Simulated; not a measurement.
CH2ClF2 (charge -1), closed shell: a relaxation.

The input file, in.yaml:

```yaml
crystal:
  periodic: [false, false, false]
  atoms:
    - {symbol: Cl, position_ang: [0.054505, -2.019851, 0.104638]}
    - {symbol: C, position_ang: [-0.037041, -0.376606, -0.055720]}
    - {symbol: F, position_ang: [-0.725972, 0.022180, -1.172653]}
    - {symbol: F, position_ang: [0.255681, 2.122536, 0.393461]}
    - {symbol: H, position_ang: [0.989793, 0.121642, -0.107060]}
    - {symbol: H, position_ang: [-0.537066, 0.130100, 0.837333]}
basis:
  gaussian: {orbitals: def2-TZVPD}
total_charge: -1
hamiltonian: {xc: pbe0, dispersion: d4}
relax: {f_tol: 0.005, max_steps: 200}
```

Launched with

```bash
dft run in.yaml --threads 4 --pin off --events-out ev --progress --plain --max-ram 9574MiB
```

Output of the program:

```
Functional definition: PBE0
  name "PBE0"
  cite "Adamo & Barone, J. Chem. Phys. 110, 6158 (1999) doi:10.1063/1.478522"
  cite "Perdew, Burke & Ernzerhof, Phys. Rev. Lett. 77, 3865 (1996) doi:10.1103/PhysRevLett.77.3865"
  parent pbe
  parameter a = 0.25
  parameter kappa = 0.804
  parameter beta = 0.06672455060314922
  exchange = (1 - a)*pbe_x(kappa = kappa, mu = beta*pi^2/3) + a*exact_x
  correlation = pbe_c(beta = beta)
978 factors; their error is unknown
mean field evaluation 1: about -19017.1004 eV, gradient 2.9e1 eV
mean field evaluation 2: about -19005.3674 eV, gradient 8.7e1 eV
mean field evaluation 4: about -19018.8530 eV, gradient 5.2e0 eV
mean field evaluation 8: about -19018.8895 eV, gradient 1.1e-1 eV
mean field evaluation 16: about -19018.9281 eV, gradient 1.4e-4 eV
mean field -19018.92808618 eV, -698.9327156746 hartree, gradient 2.2e-5 eV, S^2 0.000000; 0 other end points of the search recorded, 0 dependent functions left out
the calculation of the forces begins
reference -19018.92812951 eV, -698.9327172670 hartree; 22, 22 occupied and 159, 159 virtual orbitals, 978 factors
relax step   1: F+E_penalty+E_count = -19019.00291033 eV  Δ(F+E_penalty+E_count) = +0.000e0 eV  max|allowed force component| = 5.571e0 eV/Å  Δτ_max = 0.0000 Å  (28 SCF iters, accepted)
relax step   2: F+E_penalty+E_count = -19019.32092670 eV  Δ(F+E_penalty+E_count) = -3.180e-1 eV  max|allowed force component| = 3.044e0 eV/Å  Δτ_max = 0.1946 Å  (39 SCF iters, accepted)
relax step   3: F+E_penalty+E_count = -19019.46199965 eV  Δ(F+E_penalty+E_count) = -1.411e-1 eV  max|allowed force component| = 8.447e-1 eV/Å  Δτ_max = 0.1951 Å  (38 SCF iters, accepted)
relax step   4: F+E_penalty+E_count = -19019.48027023 eV  Δ(F+E_penalty+E_count) = -1.827e-2 eV  max|allowed force component| = 5.634e-1 eV/Å  Δτ_max = 0.1115 Å  (32 SCF iters, accepted)
relax step   5: F+E_penalty+E_count = -19019.48640423 eV  Δ(F+E_penalty+E_count) = -6.134e-3 eV  max|allowed force component| = 1.053e-1 eV/Å  Δτ_max = 0.0377 Å  (31 SCF iters, accepted)
relax step   6: F+E_penalty+E_count = -19019.48725685 eV  Δ(F+E_penalty+E_count) = -8.526e-4 eV  max|allowed force component| = 1.391e-2 eV/Å  Δτ_max = 0.0055 Å  (33 SCF iters, accepted)
relax step   7: F+E_penalty+E_count = -19019.48726196 eV  Δ(F+E_penalty+E_count) = -5.111e-6 eV  max|allowed force component| = 9.624e-3 eV/Å  Δτ_max = 0.0017 Å  (33 SCF iters, accepted)
relax step   8: F+E_penalty+E_count = -19019.48727124 eV  Δ(F+E_penalty+E_count) = -9.278e-6 eV  max|allowed force component| = 4.824e-3 eV/Å  Δτ_max = 0.0014 Å  (34 SCF iters, accepted)
relax step   9: F+E_penalty+E_count = -19019.48758535 eV  Δ(F+E_penalty+E_count) = -3.141e-4 eV  max|allowed force component| = 1.547e-2 eV/Å  Δτ_max = 0.0231 Å  (32 SCF iters, accepted)
relax step  10: F+E_penalty+E_count = -19019.48859056 eV  Δ(F+E_penalty+E_count) = -1.005e-3 eV  max|allowed force component| = 2.314e-2 eV/Å  Δτ_max = 0.0231 Å  (32 SCF iters, accepted)
relax step  11: F+E_penalty+E_count = -19019.49265997 eV  Δ(F+E_penalty+E_count) = -4.069e-3 eV  max|allowed force component| = 5.124e-2 eV/Å  Δτ_max = 0.0474 Å  (32 SCF iters, accepted)
relax step  12: F+E_penalty+E_count = -19019.49641044 eV  Δ(F+E_penalty+E_count) = -3.750e-3 eV  max|allowed force component| = 6.637e-2 eV/Å  Δτ_max = 0.0327 Å  (32 SCF iters, accepted)
relax step  13: F+E_penalty+E_count = -19019.53700382 eV  Δ(F+E_penalty+E_count) = -4.059e-2 eV  max|allowed force component| = 2.419e-1 eV/Å  Δτ_max = 0.1956 Å  (38 SCF iters, accepted)
relax step  14: F+E_penalty+E_count = -19019.60497068 eV  Δ(F+E_penalty+E_count) = -6.797e-2 eV  max|allowed force component| = 4.677e-1 eV/Å  Δτ_max = 0.1955 Å  (38 SCF iters, accepted)
relax step  15: F+E_penalty+E_count = -19019.66513937 eV  Δ(F+E_penalty+E_count) = -6.017e-2 eV  max|allowed force component| = 3.088e-1 eV/Å  Δτ_max = 0.1968 Å  (37 SCF iters, accepted)
relax step  16: F+E_penalty+E_count = -19019.67578970 eV  Δ(F+E_penalty+E_count) = -1.065e-2 eV  max|allowed force component| = 1.969e-1 eV/Å  Δτ_max = 0.0710 Å  (32 SCF iters, accepted)
relax step  17: F+E_penalty+E_count = -19019.67471852 eV  Δ(F+E_penalty+E_count) = +1.071e-3 eV  max|allowed force component| = 1.427e-1 eV/Å  Δτ_max = 0.0665 Å  (32 SCF iters, rejected (line search))
relax step  18: F+E_penalty+E_count = -19019.67937543 eV  Δ(F+E_penalty+E_count) = -3.586e-3 eV  max|allowed force component| = 2.668e-2 eV/Å  Δτ_max = 0.0318 Å  (32 SCF iters, accepted)
relax step  19: F+E_penalty+E_count = -19019.67943272 eV  Δ(F+E_penalty+E_count) = -5.729e-5 eV  max|allowed force component| = 8.703e-3 eV/Å  Δτ_max = 0.0052 Å  (33 SCF iters, accepted)
relax step  20: F+E_penalty+E_count = -19019.67944275 eV  Δ(F+E_penalty+E_count) = -1.002e-5 eV  max|allowed force component| = 3.114e-3 eV/Å  Δτ_max = 0.0011 Å  (34 SCF iters, accepted)
Total energy: -19019.67948438 eV, -698.9603290491 hartree
Atom 0 at     0.025526    -1.815060     0.596368 Å, force    -0.000513     0.000975     0.000083 eV/Å
Atom 1 at     0.055653    -0.232921    -0.281115 Å, force     0.003114    -0.002308     0.002797 eV/Å
Atom 2 at    -0.935968    -0.269853    -1.235663 Å, force    -0.002245     0.000292    -0.002169 eV/Å
Atom 3 at    -0.083126     1.903356     1.275699 Å, force    -0.000011     0.000155     0.000235 eV/Å
Atom 4 at     1.011675    -0.231563    -0.809455 Å, force     0.000120     0.000845    -0.000891 eV/Å
Atom 5 at    -0.073861     0.646042     0.454165 Å, force    -0.000465     0.000042    -0.000054 eV/Å
Dipole moment:     0.138723    -1.327834    -0.745192 e Å

[the SCF lines of later steps are left out]
```

The lines “mean field evaluation” count trial sets of orbitals through the whole run, from several starts and some on an approximate energy, so they need not fall steadily or lie above the final value.

Hardware: 4 CPU threads of a Oxide Virtual Turin-like, shared host. Wall time about 37 s.
